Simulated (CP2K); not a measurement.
**C5H6 (SMILES C1=CCC=C1): HF/6-31G(d) (spherical functions)**

What is the energy change on altering one bond length of C5H6 at HF/6-31G* (spherical functions)? 

The results are computed with CP2K 2026.2.

**Experimental background.**

NIST CCCBDB quotes, for the gas: dipole moment 0.42 D.

The runs below are set against these values where they give the same quantity.

## 1. The system as given

C5H6: 11 atoms, total charge 0, spin state singlet. SMILES: `C1=CCC=C1`. The shape is that of a PBE0-D4/def2-TZVP optimisation.

Bond lengths: C1–C2 1.342 Å, C2–C3 1.493 Å, C3–C4 1.493 Å, C1–C5 1.460 Å, C4–C5 1.342 Å, C1–H6 1.082 Å, C2–H7 1.081 Å, C3–H8 1.098 Å, C3–H9 1.098 Å, C4–H10 1.081 Å, C5–H11 1.082 Å. Some angles: C1–C2–C3 109.1°, C2–C1–C5 109.2°, C2–C3–C4 103.4°, C3–C4–C5 109.1°, C1–C5–C4 109.2°, C1–C2–H7 126.8°, C3–C2–H7 124.1°, C2–C1–H6 126.1°, C5–C1–H6 124.7°, C2–C3–H8 112.0°.

## 2. The energy at HF/6-31G(d) (spherical functions)

molecule.xyz reads:

```xyz
11

C     -1.190900     0.435600    -0.253200
C     -0.728000     0.015400     0.934400
C      0.696000    -0.404800     0.781800
C      0.975900    -0.162000    -0.664000
C     -0.129400     0.325400    -1.248800
H     -2.189500     0.800700    -0.455900
H     -1.275300    -0.023600     1.866100
H      0.845500    -1.456900     1.058000
H      1.366100     0.173100     1.432000
H      1.927600    -0.357200    -1.138600
H     -0.232600     0.597500    -2.291400
```

qs.inp reads:

```
&FORCE_EVAL
 METHOD Quickstep
 &DFT
  BASIS_SET_FILE_NAME ./6_31gs.basis
  POTENTIAL_FILE_NAME POTENTIAL
  CHARGE 0
  MULTIPLICITY 1
  &QS
   METHOD GAPW
   EPS_DEFAULT 1.0E-10
  &END QS
  &MGRID
   CUTOFF 280
   REL_CUTOFF 50
   NGRIDS 4
  &END MGRID
  &POISSON
   PERIODIC NONE
   POISSON_SOLVER MULTIPOLE
  &END POISSON
  &SCF
   SCF_GUESS ATOMIC
   EPS_SCF 1.0E-07
   MAX_SCF 100
   ADDED_MOS 5
   &DIAGONALIZATION
    ALGORITHM STANDARD
   &END DIAGONALIZATION
   &MIXING
    METHOD DIRECT_P_MIXING
    ALPHA 0.4
   &END MIXING
  &END SCF
  &XC
   &XC_FUNCTIONAL NONE
   &END XC_FUNCTIONAL
   &HF
    FRACTION 1
    &SCREENING
     EPS_SCHWARZ 1.0E-10
     SCREEN_ON_INITIAL_P F
    &END SCREENING
    &INTERACTION_POTENTIAL
     POTENTIAL_TYPE COULOMB
    &END INTERACTION_POTENTIAL
    &MEMORY
     MAX_MEMORY 1050
    &END MEMORY
   &END HF
  &END XC
  &PRINT
   &MOMENTS
    PERIODIC F
    REFERENCE COM
    MAX_MOMENT 1
   &END MOMENTS
   &MO ON
    ENERGIES T
    OCCUPATION_NUMBERS T
    NDIGITS 6
    &EACH
     QS_SCF 0
    &END EACH
    ADD_LAST NUMERIC
   &END MO
   &LOWDIN ON
   &END LOWDIN
   &HIRSHFELD OFF
   &END HIRSHFELD
  &END PRINT
 &END DFT
 &SUBSYS
  &CELL
   ABC [angstrom] 11.1 9.3 11.2
   PERIODIC NONE
  &END CELL
  &TOPOLOGY
   COORD_FILE_NAME molecule.xyz
   COORD_FILE_FORMAT XYZ
   &CENTER_COORDINATES
   &END CENTER_COORDINATES
  &END TOPOLOGY
  &KIND C
   BASIS_SET 6-31Gs
   POTENTIAL ALL
   LEBEDEV_GRID 194
   RADIAL_GRID 100
  &END KIND
  &KIND H
   BASIS_SET 6-31Gs
   POTENTIAL ALL
   LEBEDEV_GRID 194
   RADIAL_GRID 100
  &END KIND
 &END SUBSYS
&END FORCE_EVAL

&GLOBAL
 PROJECT_NAME qs
 RUN_TYPE ENERGY
 PRINT_LEVEL MEDIUM
&END GLOBAL
```

Started as:

```
$ OMP_NUM_THREADS=1 cp2k.psmp qs.inp > qs.out
```

The program printed:

```text
CP2K| version string:                                       CP2K version 2026.2
[...]
 GLOBAL| Method name                                                        CP2K
[...]
 GLOBAL| Run type                                                         ENERGY
[...]
 DFT| Spin restricted Kohn-Sham (RKS) calculation                            RKS
 DFT| Multiplicity                                                             1
[...]
 DFT| Charge                                                                   0
[...]
 QS| Method:                                                                GAPW
[...]
 QS| Density cutoff [a.u.]:                                                140.0
[...]
 QS| Relative density cutoff [a.u.]:                                        25.0
[...]
                             - Atoms:                                         11
[...]
                             - Spherical basis functions:                     82
[...]
 Number of electrons:                                                         36
[...]
     1 P_Mix/Diag. 0.40E+00    2.3     0.46558413      -195.0264434519 -1.95E+02
[...]
    17 DIIS/Diag.  0.71E-07    0.4     0.00000003      -192.7884446922 -8.53E-14
  *** SCF run converged in    17 steps ***
[...]
  Overlap energy of the core charge distribution:               0.00001408396343
  Self energy of the core charge distribution:               -154.02657684847242
  Core Hamiltonian energy:                                    -33.76469178759180
  Hartree energy:                                              62.99865993311841
  Exchange-correlation energy:                                  0.00000000000000
  Hartree-Fock Exchange energy:                               -28.08986533064411
[...]
                     Mulliken Population Analysis
 #  Atom  Element  Kind  Atomic population                           Net charge
       1     C        1          6.191409                             -0.191409
       2     C        1          6.199489                             -0.199489
       3     C        1          6.379985                             -0.379985
       4     C        1          6.199396                             -0.199396
       5     C        1          6.191422                             -0.191422
       6     H        2          0.804064                              0.195936
       7     H        2          0.805910                              0.194090
       8     H        2          0.808478                              0.191522
       9     H        2          0.809918                              0.190082
      10     H        2          0.805760                              0.194240
      11     H        2          0.804168                              0.195832
 # Total charge                             36.000000                 -0.000000
[...]
  Dipole moment [Debye]
    X=  0.2098831E+00 Y= -0.1264034E+00 Z=  0.2360450E+00  Total=      0.3402146
 ENERGY| Total FORCE_EVAL ( QS ) energy [hartree]           -192.788444692155025
[...]
```

It took 11 s on 1 thread of Intel Xeon Platinum 8488C (Sapphire Rapids), shared host; peak memory 0.66 GiB.

## 3. The distorted shape

molecule.inp reads:

```
&GLOBAL
    PROJECT molecule
    RUN_TYPE ENERGY
    PRINT_LEVEL MEDIUM
&END

&FORCE_EVAL
    METHOD Quickstep
    &DFT
        BASIS_SET_FILE_NAME ./6_31gs.basis
        POTENTIAL_FILE_NAME POTENTIAL
        &QS
            METHOD GAPW
            EPS_DEFAULT 1.0E-10
        &END
        # real-space grids
        &MGRID
            CUTOFF 280
            REL_CUTOFF 50
            NGRIDS 4
        &END
        &POISSON
            PERIODIC NONE
            POISSON_SOLVER MULTIPOLE
        &END
        # self-consistent field
        &SCF
            SCF_GUESS ATOMIC
            EPS_SCF 1.0E-07
            MAX_SCF 100
            ADDED_MOS 5
            &DIAGONALIZATION
                ALGORITHM STANDARD
            &END
            &MIXING
                METHOD DIRECT_P_MIXING
                ALPHA 0.4
            &END
        &END
        # functional
        &XC
            &XC_FUNCTIONAL NONE
            &END
            # exact exchange
            &HF
                FRACTION 1
                &SCREENING
                    EPS_SCHWARZ 1.0E-10
                &END
                &MEMORY
                    MAX_MEMORY 1050
                &END
            &END
        &END
        &PRINT
            &MOMENTS
                PERIODIC F
                REFERENCE COM
                MAX_MOMENT 1
            &END
            &MO ON
                ENERGIES T
                OCCUPATION_NUMBERS T
                NDIGITS 6
                &EACH
                    QS_SCF 0
                &END
                ADD_LAST NUMERIC
            &END
            &LOWDIN ON
            &END
            &HIRSHFELD OFF
            &END
            &MO_MOLDEN ON
                NDIGITS 8
            &END
        &END
    &END
    # atoms, cell and kinds
    &SUBSYS
        &CELL
            ABC 11.1 9.3 11.3
            PERIODIC NONE
        &END
        &COORD
            C     -1.175422     0.394790    -0.096830
            C     -0.712522    -0.025410     1.090770
            C      0.711478    -0.445610     0.938170
            C      0.991378    -0.202810    -0.507630
            C     -0.113922     0.284590    -1.092430
            H     -2.174022     0.759890    -0.299530
            H     -1.259822    -0.064410     2.022470
            H      0.860978    -1.497710     1.214370
            H      1.381578     0.132290     1.588370
            H      1.943078    -0.398010    -0.982230
            H     -0.232600     0.597500    -2.291400
        &END
        &TOPOLOGY
            &CENTER_COORDINATES
            &END
        &END
        &KIND C
            BASIS_SET 6-31Gs
            POTENTIAL ALL
            LEBEDEV_GRID 194
            RADIAL_GRID 100
        &END
        &KIND H
            BASIS_SET 6-31Gs
            POTENTIAL ALL
            LEBEDEV_GRID 194
            RADIAL_GRID 100
        &END
    &END
&END
```

Started as:

```
$ OMP_NUM_THREADS=1 cp2k.psmp molecule.inp > molecule.out
```

The program printed:

```text
CP2K| version string:                                       CP2K version 2026.2
[...]
 GLOBAL| Method name                                                        CP2K
[...]
 GLOBAL| Run type                                                         ENERGY
[...]
 DFT| Spin restricted Kohn-Sham (RKS) calculation                            RKS
 DFT| Multiplicity                                                             1
[...]
 DFT| Charge                                                                   0
[...]
 QS| Method:                                                                GAPW
[...]
 QS| Density cutoff [a.u.]:                                                140.0
[...]
 QS| Relative density cutoff [a.u.]:                                        25.0
[...]
                             - Atoms:                                         11
[...]
                             - Spherical basis functions:                     82
[...]
 Number of electrons:                                                         36
[...]
     1 P_Mix/Diag. 0.40E+00    2.3     0.46836978      -194.9165808479 -1.95E+02
[...]
    19 DIIS/Diag.  0.86E-07    0.4     0.00000001      -192.7729697744 -5.97E-13
  *** SCF run converged in    19 steps ***
[...]
  Overlap energy of the core charge distribution:               0.00001303040749
  Self energy of the core charge distribution:               -154.02657684847242
  Core Hamiltonian energy:                                    -33.91709651668972
  Hartree energy:                                              63.12580143583499
  Exchange-correlation energy:                                  0.00000000000000
  Hartree-Fock Exchange energy:                               -28.02946981488310
[...]
                     Mulliken Population Analysis
 #  Atom  Element  Kind  Atomic population                           Net charge
       1     C        1          6.189557                             -0.189557
       2     C        1          6.199655                             -0.199655
       3     C        1          6.380143                             -0.380143
       4     C        1          6.199991                             -0.199991
       5     C        1          6.180769                             -0.180769
       6     H        2          0.802888                              0.197112
       7     H        2          0.804323                              0.195677
       8     H        2          0.807118                              0.192882
       9     H        2          0.808568                              0.191432
      10     H        2          0.804645                              0.195355
      11     H        2          0.822343                              0.177657
 # Total charge                             36.000000                 -0.000000
[...]
  Dipole moment [Debye]
    X=  0.2190953E+00 Y= -0.1596002E+00 Z=  0.3665051E+00  Total=      0.4558519
 ENERGY| Total FORCE_EVAL ( QS ) energy [hartree]           -192.772969774362792
[...]
```

It took 12 s on 1 thread of Intel Xeon Platinum 8488C (Sapphire Rapids), shared host; peak memory 0.66 GiB.

## 4. What came out

Level: HF/6-31G* (spherical functions).

| quantity | value |
| --- | --- |
| first shape: total energy | -192.78844 Eh |
| first shape: dipole moment | 0.34 D |
| first shape: HOMO energy | -8.20 eV |
| first shape: LUMO energy | 3.80 eV |
| first shape: HOMO–LUMO gap | 12.00 eV |
| distorted shape: total energy | -192.77297 Eh |
| distorted shape: dipole moment | 0.46 D |
| distorted shape: HOMO energy | -8.24 eV |
| distorted shape: LUMO energy | 3.77 eV |
| distorted shape: HOMO–LUMO gap | 12.01 eV |
| energy change with the C5–H11 bond stretched from 1.082 to 1.245 Å | 0.421 eV |

**Reading.** With the C5–H11 bond stretched from 1.082 to 1.245 Å the energy rises by 0.42 eV (40.6 kJ/mol). The first shape isn't relaxed at this level, so the change isn't measured from a minimum. The measured dipole moment is 0.42 D (NIST CCCBDB); the computed value is 0.08 D (19 %) too low.
